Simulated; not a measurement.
# CPO (doublet): PBE, BLYP, r2SCAN, B97M-V, PBE0, B3LYP, wB97M-V, B2PLYP over vertical spin and charge gaps, def2-QZVPP, part 2 of 3

Gaussian basis; def2-QZVPP, all electrons in the functionals, frozen cores in the correlation of double hybrids and RPA.

## 14. B97M-V, charge 0, doublet

Contents of in.yaml:

```yaml
crystal:
  periodic: [false, false, false]
  atoms:
    - {symbol: O, position_ang: [0.000000, 0.000000, 1.323100]}
    - {symbol: C, position_ang: [0.000000, 0.000000, 0.166400]}
    - {symbol: P, position_ang: [0.000000, 0.000000, -1.489500]}
basis:
  gaussian: {orbitals: "def2-QZVPP.json"}
magnetization: {spin_polarized: true, initial_magnetization: 1}
hamiltonian: {xc: {name: B97M-V}}
```

The run is started by

```sh
$ dft run in.yaml --threads 1 --pin off --events-out ev --progress --plain --max-ram 2393MiB
```

The program printed, cut to the lines that bear on the results:

```text
Functional definition: B97M-V
  name "B97M-V"
  cite "Mardirossian & Head-Gordon, J. Chem. Phys. 142, 074111 (2015) doi:10.1063/1.4907719"
  cite "Becke, J. Chem. Phys. 107, 8554 (1997) doi:10.1063/1.475007"
  cite "Vydrov & Van Voorhis, J. Chem. Phys. 133, 244103 (2010) doi:10.1063/1.3521275"
  # Of w^i u^j: cxij and so on, Table III.
[...]
  gx(w, u) = cx00 + cx01*u + cx02*u^2 + (cx10 + cx11*u)*w
[...]
  gos(w, u) = cos00 + cos01*u + cos03*u^3 + cos10*w + cos32*w^3*u^2
[...]
      + integral(e_c_pw_mod_opposite_spin*gos(b97_w_opposite, b97_u_opposite)) + vv10(b, c)
687 factors; their error is unknown
[...]
mean field -12370.13401113 eV, -454.5940401310 hartree, gradient 1.0e-5 eV, S^2 0.756631; 1 other end points of the search recorded, 0 dependent functions left out
reference -12370.13405453 eV, -454.5940417261 hartree; 15, 14 occupied and 169, 170 virtual orbitals, 687 factors
Total energy: -12370.13405453 eV, -454.5940417261 hartree
```

Run time: 17 s. Hardware: 1 thread of Arm Neoverse V2, shared host; peak memory 0.36 GiB.

From the report: ⟨S²⟩ of the determinant 0.757 (pure doublet: 0.75).

## 15. B97M-V, charge 0, quartet

in.yaml: that of step 14 with these lines changed.

```diff
@@ -8,3 +8,3 @@
   gaussian: {orbitals: "def2-QZVPP.json"}
-magnetization: {spin_polarized: true, initial_magnetization: 1}
+magnetization: {spin_polarized: true, initial_magnetization: 3}
 hamiltonian: {xc: {name: B97M-V}}
```

The command is unchanged.

The program printed, cut to the lines that bear on the results:

```text
Functional definition: B97M-V
  name "B97M-V"
  cite "Mardirossian & Head-Gordon, J. Chem. Phys. 142, 074111 (2015) doi:10.1063/1.4907719"
  cite "Becke, J. Chem. Phys. 107, 8554 (1997) doi:10.1063/1.475007"
  cite "Vydrov & Van Voorhis, J. Chem. Phys. 133, 244103 (2010) doi:10.1063/1.3521275"
  # Of w^i u^j: cxij and so on, Table III.
[...]
  gx(w, u) = cx00 + cx01*u + cx02*u^2 + (cx10 + cx11*u)*w
[...]
  gos(w, u) = cos00 + cos01*u + cos03*u^3 + cos10*w + cos32*w^3*u^2
[...]
      + integral(e_c_pw_mod_opposite_spin*gos(b97_w_opposite, b97_u_opposite)) + vv10(b, c)
687 factors; their error is unknown
[...]
mean field -12366.39609174 eV, -454.4566741270 hartree, gradient 5.6e-5 eV, S^2 3.764309; 1 other end points of the search recorded, 0 dependent functions left out
reference -12366.39614005 eV, -454.4566759025 hartree; 16, 13 occupied and 168, 171 virtual orbitals, 687 factors
Total energy: -12366.39614005 eV, -454.4566759025 hartree
```

Run time: 18 s. Hardware: 1 thread of Arm Neoverse V2, shared host; peak memory 0.36 GiB.

From the report: ⟨S²⟩ of the determinant 3.764 (pure quartet: 3.75).

From charge 0, doublet: +360.7 kJ/mol.

## 16. B97M-V, charge 1, singlet

in.yaml: that of step 15 with these lines changed.

```diff
@@ -8,3 +8,4 @@
   gaussian: {orbitals: "def2-QZVPP.json"}
-magnetization: {spin_polarized: true, initial_magnetization: 3}
+total_charge: 1
+magnetization: {spin_polarized: true, initial_magnetization: 0}
 hamiltonian: {xc: {name: B97M-V}}
```

The command is unchanged.

The program printed, cut to the lines that bear on the results:

```text
Functional definition: B97M-V
  name "B97M-V"
  cite "Mardirossian & Head-Gordon, J. Chem. Phys. 142, 074111 (2015) doi:10.1063/1.4907719"
  cite "Becke, J. Chem. Phys. 107, 8554 (1997) doi:10.1063/1.475007"
  cite "Vydrov & Van Voorhis, J. Chem. Phys. 133, 244103 (2010) doi:10.1063/1.3521275"
  # Of w^i u^j: cxij and so on, Table III.
[...]
  gx(w, u) = cx00 + cx01*u + cx02*u^2 + (cx10 + cx11*u)*w
[...]
  gos(w, u) = cos00 + cos01*u + cos03*u^3 + cos10*w + cos32*w^3*u^2
[...]
      + integral(e_c_pw_mod_opposite_spin*gos(b97_w_opposite, b97_u_opposite)) + vv10(b, c)
687 factors; their error is unknown
[...]
mean field -12360.37564577 eV, -454.2354268187 hartree, gradient 6.1e-6 eV, S^2 1.010091; 8 other end points of the search recorded, 0 dependent functions left out
reference -12360.37569480 eV, -454.2354286202 hartree; 14, 14 occupied and 170, 170 virtual orbitals, 687 factors
Total energy: -12360.37569480 eV, -454.2354286202 hartree
```

Wall time 54 s (1 thread of Arm Neoverse V2, shared host); peak memory 0.45 GiB.

From the report: ⟨S²⟩ of the determinant 1.010 (pure singlet: 0.00). The determinant is far from a pure spin state, so its energy mixes those of several spin states (harmless only where they are near-degenerate, as at dissociation).

From charge 0, doublet: +941.5 kJ/mol.

## 17. B97M-V, charge 1, triplet

in.yaml: that of step 16 with these lines changed.

```diff
@@ -9,3 +9,3 @@
 total_charge: 1
-magnetization: {spin_polarized: true, initial_magnetization: 0}
+magnetization: {spin_polarized: true, initial_magnetization: 2}
 hamiltonian: {xc: {name: B97M-V}}
```

The command is unchanged.

The program printed, cut to the lines that bear on the results:

```text
Functional definition: B97M-V
  name "B97M-V"
  cite "Mardirossian & Head-Gordon, J. Chem. Phys. 142, 074111 (2015) doi:10.1063/1.4907719"
  cite "Becke, J. Chem. Phys. 107, 8554 (1997) doi:10.1063/1.475007"
  cite "Vydrov & Van Voorhis, J. Chem. Phys. 133, 244103 (2010) doi:10.1063/1.3521275"
  # Of w^i u^j: cxij and so on, Table III.
[...]
  gx(w, u) = cx00 + cx01*u + cx02*u^2 + (cx10 + cx11*u)*w
[...]
  gos(w, u) = cos00 + cos01*u + cos03*u^3 + cos10*w + cos32*w^3*u^2
[...]
      + integral(e_c_pw_mod_opposite_spin*gos(b97_w_opposite, b97_u_opposite)) + vv10(b, c)
687 factors; their error is unknown
[...]
mean field -12360.71781477 eV, -454.2480012974 hartree, gradient 4.2e-5 eV, S^2 2.015011; 0 other end points of the search recorded, 0 dependent functions left out
reference -12360.71786529 eV, -454.2480031538 hartree; 15, 13 occupied and 169, 171 virtual orbitals, 687 factors
Total energy: -12360.71786529 eV, -454.2480031538 hartree
```

Wall time 13 s (1 thread of Arm Neoverse V2, shared host); peak memory 0.27 GiB.

From the report: ⟨S²⟩ of the determinant 2.015 (pure triplet: 2.00).

From charge 0, doublet: +908.5 kJ/mol.

## 18. PBE0, charge 0, doublet

in.yaml: that of step 17 with these lines changed.

```diff
@@ -8,4 +8,4 @@
   gaussian: {orbitals: "def2-QZVPP.json"}
-total_charge: 1
-magnetization: {spin_polarized: true, initial_magnetization: 2}
-hamiltonian: {xc: {name: B97M-V}}
+magnetization: {spin_polarized: true, initial_magnetization: 1}
+hamiltonian: {xc: {name: PBE0}}
+output: {orbitals: {seedname: orbitals}}
```

Launched as before.

The program printed, cut to the lines that bear on the results:

```text
Functional definition: PBE0
  name "PBE0"
  cite "Adamo & Barone, J. Chem. Phys. 110, 6158 (1999) doi:10.1063/1.478522"
  cite "Perdew, Burke & Ernzerhof, Phys. Rev. Lett. 77, 3865 (1996) doi:10.1103/PhysRevLett.77.3865"
  parent pbe
[...]
719 factors; their error is unknown
[...]
mean field -12366.09845695 eV, -454.4457362504 hartree, gradient 5.2e-5 eV, S^2 0.758312; 0 other end points of the search recorded, 0 dependent functions left out
reference -12366.09847974 eV, -454.4457370878 hartree; 15, 14 occupied and 169, 170 virtual orbitals, 719 factors
Total energy: -12366.09847974 eV, -454.4457370878 hartree
```

Run time: 6 s. Hardware: 1 thread of Arm Neoverse V2, shared host; peak memory 0.32 GiB.

From the report: ⟨S²⟩ of the determinant 0.758 (pure doublet: 0.75).

## 19. PBE0, charge 0, quartet

in.yaml: that of step 18 with these lines changed.

```diff
@@ -8,3 +8,3 @@
   gaussian: {orbitals: "def2-QZVPP.json"}
-magnetization: {spin_polarized: true, initial_magnetization: 1}
+magnetization: {spin_polarized: true, initial_magnetization: 3}
 hamiltonian: {xc: {name: PBE0}}
```

Launched as before.

The program printed, cut to the lines that bear on the results:

```text
Functional definition: PBE0
  name "PBE0"
  cite "Adamo & Barone, J. Chem. Phys. 110, 6158 (1999) doi:10.1063/1.478522"
  cite "Perdew, Burke & Ernzerhof, Phys. Rev. Lett. 77, 3865 (1996) doi:10.1103/PhysRevLett.77.3865"
  parent pbe
[...]
719 factors; their error is unknown
[...]
mean field -12362.59011472 eV, -454.3168070515 hartree, gradient 6.4e-5 eV, S^2 3.766465; 0 other end points of the search recorded, 0 dependent functions left out
reference -12362.59014013 eV, -454.3168079854 hartree; 16, 13 occupied and 168, 171 virtual orbitals, 719 factors
Total energy: -12362.59014013 eV, -454.3168079854 hartree
```

Wall time 5.5 s (1 thread of Arm Neoverse V2, shared host); peak memory 0.31 GiB.

From the report: ⟨S²⟩ of the determinant 3.766 (pure quartet: 3.75).

From charge 0, doublet: +338.5 kJ/mol.

## 20. PBE0, charge 1, singlet

in.yaml: that of step 19 with these lines changed.

```diff
@@ -8,3 +8,4 @@
   gaussian: {orbitals: "def2-QZVPP.json"}
-magnetization: {spin_polarized: true, initial_magnetization: 3}
+total_charge: 1
+magnetization: {spin_polarized: true, initial_magnetization: 0}
 hamiltonian: {xc: {name: PBE0}}
```

Launched as before.

The program printed, cut to the lines that bear on the results:

```text
Functional definition: PBE0
  name "PBE0"
  cite "Adamo & Barone, J. Chem. Phys. 110, 6158 (1999) doi:10.1063/1.478522"
  cite "Perdew, Burke & Ernzerhof, Phys. Rev. Lett. 77, 3865 (1996) doi:10.1103/PhysRevLett.77.3865"
  parent pbe
[...]
719 factors; their error is unknown
[...]
mean field -12356.40118056 eV, -454.0893679161 hartree, gradient 2.4e-5 eV, S^2 1.015505; 4 other end points of the search recorded, 0 dependent functions left out
reference -12356.40120592 eV, -454.0893688478 hartree; 14, 14 occupied and 170, 170 virtual orbitals, 719 factors
Total energy: -12356.40120592 eV, -454.0893688478 hartree
```

Run time: 16 s. Hardware: 1 thread of Arm Neoverse V2, shared host; peak memory 0.35 GiB.

From the report: ⟨S²⟩ of the determinant 1.016 (pure singlet: 0.00). The determinant is far from a pure spin state, so its energy mixes those of several spin states (harmless only where they are near-degenerate, as at dissociation).

From charge 0, doublet: +935.6 kJ/mol.

## 21. PBE0, charge 1, triplet

in.yaml: that of step 20 with these lines changed.

```diff
@@ -9,3 +9,3 @@
 total_charge: 1
-magnetization: {spin_polarized: true, initial_magnetization: 0}
+magnetization: {spin_polarized: true, initial_magnetization: 2}
 hamiltonian: {xc: {name: PBE0}}
```

Same command.

The program printed, cut to the lines that bear on the results:

```text
Functional definition: PBE0
  name "PBE0"
  cite "Adamo & Barone, J. Chem. Phys. 110, 6158 (1999) doi:10.1063/1.478522"
  cite "Perdew, Burke & Ernzerhof, Phys. Rev. Lett. 77, 3865 (1996) doi:10.1103/PhysRevLett.77.3865"
  parent pbe
[...]
719 factors; their error is unknown
[...]
mean field -12356.70406485 eV, -454.1004987084 hartree, gradient 2.5e-5 eV, S^2 2.020470; 0 other end points of the search recorded, 0 dependent functions left out
reference -12356.70409120 eV, -454.1004996769 hartree; 15, 13 occupied and 169, 171 virtual orbitals, 719 factors
Total energy: -12356.70409120 eV, -454.1004996769 hartree
```

It took 5 s on 1 thread of Arm Neoverse V2, shared host; peak memory 0.32 GiB.

From the report: ⟨S²⟩ of the determinant 2.020 (pure triplet: 2.00).

From charge 0, doublet: +906.4 kJ/mol.

## 22. B3LYP, charge 0, doublet

Contents of in.yaml:

```yaml
crystal:
  periodic: [false, false, false]
  atoms:
    - {symbol: O, position_ang: [0.000000, 0.000000, 1.323100]}
    - {symbol: C, position_ang: [0.000000, 0.000000, 0.166400]}
    - {symbol: P, position_ang: [0.000000, 0.000000, -1.489500]}
basis:
  gaussian: {orbitals: "def2-QZVPP.json"}
magnetization: {spin_polarized: true, initial_magnetization: 1}
hamiltonian: {xc: {name: B3LYP}}
```

Launched as before.

The program printed, cut to the lines that bear on the results:

```text
Functional definition: B3LYP
  name "B3LYP"
  cite "Stephens, Devlin, Chabalowski & Frisch, J. Phys. Chem. 98, 11623 (1994) doi:10.1021/j100096a001"
  cite "Becke, Phys. Rev. A 38, 3098 (1988) doi:10.1103/PhysRevA.38.3098"
  cite "Lee, Yang & Parr, Phys. Rev. B 37, 785 (1988) doi:10.1103/PhysRevB.37.785"
  cite "Vosko, Wilk & Nusair, Can. J. Phys. 58, 1200 (1980) doi:10.1139/p80-159"
[...]
712 factors; their error is unknown
[...]
mean field -12373.63245502 eV, -454.7226055728 hartree, gradient 1.9e-5 eV, S^2 0.756004; 1 other end points of the search recorded, 0 dependent functions left out
reference -12373.63264448 eV, -454.7226125353 hartree; 15, 14 occupied and 169, 170 virtual orbitals, 712 factors
Total energy: -12373.63264448 eV, -454.7226125353 hartree
```

It took 7.5 s on 1 thread of Arm Neoverse V2, shared host; peak memory 0.32 GiB.

From the report: ⟨S²⟩ of the determinant 0.756 (pure doublet: 0.75).

## 23. B3LYP, charge 0, quartet

in.yaml: that of step 22 with these lines changed.

```diff
@@ -8,3 +8,3 @@
   gaussian: {orbitals: "def2-QZVPP.json"}
-magnetization: {spin_polarized: true, initial_magnetization: 1}
+magnetization: {spin_polarized: true, initial_magnetization: 3}
 hamiltonian: {xc: {name: B3LYP}}
```

Same command.

The program printed, cut to the lines that bear on the results:

```text
Functional definition: B3LYP
  name "B3LYP"
  cite "Stephens, Devlin, Chabalowski & Frisch, J. Phys. Chem. 98, 11623 (1994) doi:10.1021/j100096a001"
  cite "Becke, Phys. Rev. A 38, 3098 (1988) doi:10.1103/PhysRevA.38.3098"
  cite "Lee, Yang & Parr, Phys. Rev. B 37, 785 (1988) doi:10.1103/PhysRevB.37.785"
  cite "Vosko, Wilk & Nusair, Can. J. Phys. 58, 1200 (1980) doi:10.1139/p80-159"
[...]
712 factors; their error is unknown
[...]
mean field -12370.02278488 eV, -454.5899526419 hartree, gradient 3.2e-5 eV, S^2 3.762462; 0 other end points of the search recorded, 0 dependent functions left out
reference -12370.02297724 eV, -454.5899597109 hartree; 16, 13 occupied and 168, 171 virtual orbitals, 712 factors
Total energy: -12370.02297724 eV, -454.5899597109 hartree
```

Run time: 5.5 s. Hardware: 1 thread of Arm Neoverse V2, shared host; peak memory 0.31 GiB.

From the report: ⟨S²⟩ of the determinant 3.762 (pure quartet: 3.75).

From charge 0, doublet: +348.3 kJ/mol.

## 24. B3LYP, charge 1, singlet

in.yaml: that of step 23 with these lines changed.

```diff
@@ -8,3 +8,4 @@
   gaussian: {orbitals: "def2-QZVPP.json"}
-magnetization: {spin_polarized: true, initial_magnetization: 3}
+total_charge: 1
+magnetization: {spin_polarized: true, initial_magnetization: 0}
 hamiltonian: {xc: {name: B3LYP}}
```

Same command.

The program printed, cut to the lines that bear on the results:

```text
Functional definition: B3LYP
  name "B3LYP"
  cite "Stephens, Devlin, Chabalowski & Frisch, J. Phys. Chem. 98, 11623 (1994) doi:10.1021/j100096a001"
  cite "Becke, Phys. Rev. A 38, 3098 (1988) doi:10.1103/PhysRevA.38.3098"
  cite "Lee, Yang & Parr, Phys. Rev. B 37, 785 (1988) doi:10.1103/PhysRevB.37.785"
  cite "Vosko, Wilk & Nusair, Can. J. Phys. 58, 1200 (1980) doi:10.1139/p80-159"
[...]
712 factors; their error is unknown
[...]
mean field -12363.92266581 eV, -454.3657774007 hartree, gradient 1.4e-5 eV, S^2 1.011465; 4 other end points of the search recorded, 0 dependent functions left out
reference -12363.92285809 eV, -454.3657844669 hartree; 14, 14 occupied and 170, 170 virtual orbitals, 712 factors
Total energy: -12363.92285809 eV, -454.3657844669 hartree
```

Run time: 20 s. Hardware: 1 thread of Arm Neoverse V2, shared host; peak memory 0.35 GiB.

From the report: ⟨S²⟩ of the determinant 1.011 (pure singlet: 0.00). The determinant is far from a pure spin state, so its energy mixes those of several spin states (harmless only where they are near-degenerate, as at dissociation).

From charge 0, doublet: +936.9 kJ/mol.

## 25. B3LYP, charge 1, triplet

in.yaml: that of step 24 with these lines changed.

```diff
@@ -9,3 +9,3 @@
 total_charge: 1
-magnetization: {spin_polarized: true, initial_magnetization: 0}
+magnetization: {spin_polarized: true, initial_magnetization: 2}
 hamiltonian: {xc: {name: B3LYP}}
```

Same command.

The program printed, cut to the lines that bear on the results:

```text
Functional definition: B3LYP
  name "B3LYP"
  cite "Stephens, Devlin, Chabalowski & Frisch, J. Phys. Chem. 98, 11623 (1994) doi:10.1021/j100096a001"
  cite "Becke, Phys. Rev. A 38, 3098 (1988) doi:10.1103/PhysRevA.38.3098"
  cite "Lee, Yang & Parr, Phys. Rev. B 37, 785 (1988) doi:10.1103/PhysRevB.37.785"
  cite "Vosko, Wilk & Nusair, Can. J. Phys. 58, 1200 (1980) doi:10.1139/p80-159"
[...]
712 factors; their error is unknown
[...]
mean field -12364.17230623 eV, -454.3749515168 hartree, gradient 3.9e-5 eV, S^2 2.015150; 0 other end points of the search recorded, 0 dependent functions left out
reference -12364.17249885 eV, -454.3749585956 hartree; 15, 13 occupied and 169, 171 virtual orbitals, 712 factors
Total energy: -12364.17249885 eV, -454.3749585956 hartree
```

Run time: 6 s. Hardware: 1 thread of Arm Neoverse V2, shared host; peak memory 0.31 GiB.

From the report: ⟨S²⟩ of the determinant 2.015 (pure triplet: 2.00).

From charge 0, doublet: +912.8 kJ/mol.

[end of part 2 of 3]
